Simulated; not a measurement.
**Property card for ScB2**

ScB2:
```
ScB2
1.0
    3.09970     0.00000     0.00000
   -1.54985     2.68442     0.00000
    0.00000     0.00000     3.45413
Sc B
1 2
Direct
  0.00000   0.00000   0.00000
  0.66667   0.33333   0.50000
  0.33333   0.66667   0.50000
```

Space group P6/mmm (No. 191); conventional cell a = b = 3.0997 Å, c = 3.4541 Å, α = β = 90.00°, γ = 120.00°.

Method: LDA in a plane-wave PAW code. The cell and atoms are relaxed at this level. Other levels are named where they apply.

Cell and energy:

Volume per atom: 9.58 Å³
Density: 3.85 g/cm³
Formation energy from the elements (no fitted shifts): -0.92 eV/atom

Electronic structure:

- Electronic character: metallic (no gap)
- Density of states at the Fermi level: 0.32 states/eV per atom (mean over ±0.08 eV)

Mechanics:

- Bulk modulus (Birch–Murnaghan fit) = 210 GPa
- Pressure derivative B′ = 3.8
- Elastic constants (relaxed ions, GPa) = C11 = 537, C12 = 54.6, C13 = 81.4, C33 = 404, C44 = 205
- Mechanical stability = stable (all eigenvalues of C positive)
- Hill bulk and shear moduli = 211 and 213 GPa
- Young's modulus = 478 GPa
- Poisson's ratio = 0.12
- Debye temperature from the elastic constants = 1140 K

Phonons:

- Highest zone-centre frequency: 786 cm⁻¹
- Zone-centre stability: no imaginary mode at Γ

Measured values beside these (the calculation is for a static lattice, so differences also hold thermal and zero-point effects unless the basis says static lattice):

| quantity | measured | LDA | basis and source |
|---|---|---|---|
| ΔH_f (eV/atom) | -1.06 | -0.92 | room temperature; 298 K; as given in Amanda Wang, Ryan Kingsbury, Matthew McDermott et al., Scientific Reports (2021), doi:10.1038/s41598-021-94550-5 |

The workflow started from a Materials Project entry (that database holds measured and hypothetical structures alike); the Crystallography Open Database files this formula in space group No. 191, but the cells were not matched. Its standing as an ambient phase is unchecked. The cell was relaxed with LDA under the symmetry of its start. The run is not spin-polarised. As this level gives no gap, shear constants depend on the k-mesh and smearing (Fermi–Dirac, 0.1 eV here). As this level gives no gap, phonon frequencies hold no LO–TO term and depend on the k-mesh and smearing (Fermi–Dirac, 0.1 eV here). The references are the lowest solids computed at this level, not always the standard phases.

Potentials: the later of the program's two PAW sets.
